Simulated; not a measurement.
**Data sheet: Pt (DFT)**

Pt:
Space group Fm-3m (No. 225); a = b = c = 3.9179 Å, α = β = γ = 90.00°

| atom | site | symmetry | x | y | z |
|---|---|---|---|---|---|
| Pt | 4a | m-3m | 0.0000 | 0.0000 | 0.0000 |
(The calculation used a cell of 1 atom; values per cell refer to that cell.)

Space group Fm-3m (No. 225), fcc (Cu type); conventional cell a = 3.918 Å, b = 3.918 Å, c = 3.918 Å, α = 90.00°, β = 90.00°, γ = 90.00°.

Method: the unnamed program at the PBEsol level (PAW). Structure relaxed to zero pressure with the same functional. Other levels are named where they apply.

### Cell and energy

```yaml
volume_per_atom: 15.04 Å³
density: 21.55 g/cm³
```

### Electronic structure

```yaml
electronic_character: metallic (no gap)
Density of states at the Fermi level: 2.0 states/eV per atom (mean over ±0.08 eV)
Gap with spin–orbit coupling: none (metallic)
```

### Mechanics

```yaml
Bulk modulus (Birch–Murnaghan fit): 287 GPa
Pressure derivative B′: 5.4
Elastic constants (relaxed ions, GPa): C11 = 360, C12 = 252, C44 = 88.0
mechanical_stability: stable (all eigenvalues of C positive)
hill_bulk_and_shear_moduli: 288 and 72.5 GPa
Young's modulus: 201 GPa
Poisson's ratio: 0.38
debye_temperature_from_the_elastic_constants: 250 K
```

Measured values beside these (the calculation is for a static lattice, so differences also hold thermal and zero-point effects unless the basis says static lattice):

| quantity | measured | PBEsol | basis and source |
|---|---|---|---|
| a (Å) | 3.913 | 3.918 | static lattice; 0 K; static lattice: zero-point anharmonic expansion removed; as given in Daniel Mejia-Rodriguez, S. B. Trickey, Physical review. B. (2018), arXiv:1807.09216 |
| B₀ (GPa) | 289 | 287 | static lattice; 0 K; corrected for temperature and zero-point phonon effects; as given in H. Levämäki, M. P. J. Punkkinen, K. Kokko et al., Physical Review B (2014), arXiv:1402.3671 |
| C11 (GPa) | 358 | 360 | 0 K or low temperature; 0 K; low-temperature values given for 0 K; zero-point effects included; as given in Changle Li, Song Lu, Levente Vitos, Scripta Materialia (2021), arXiv:2102.01972 |
| C12 (GPa) | 254 | 252 | 0 K or low temperature; 0 K; low-temperature values given for 0 K; zero-point effects included; as given in Changle Li, Song Lu, Levente Vitos, Scripta Materialia (2021), arXiv:2102.01972 |
| C44 (GPa) | 77.4 | 88.0 | 0 K or low temperature; 0 K; low-temperature values given for 0 K; zero-point effects included; as given in Changle Li, Song Lu, Levente Vitos, Scripta Materialia (2021), arXiv:2102.01972 |

The PBEsol relaxation kept the symmetry of its start. The run is not spin-polarised. As this level gives no gap, shear constants depend on the k-mesh and smearing (Fermi–Dirac, 0.1 eV here). On the denser mesh and wider smearing of the elastic run this cell carries a stress of 0.4 GPa. Spin–orbit coupling is left out wherever it is not named.

Potentials: the earlier of the program's two PAW sets. The files were generated under PBE; for other functionals the program regenerates the frozen cores, and for LDA and PBEsol the local potential too.
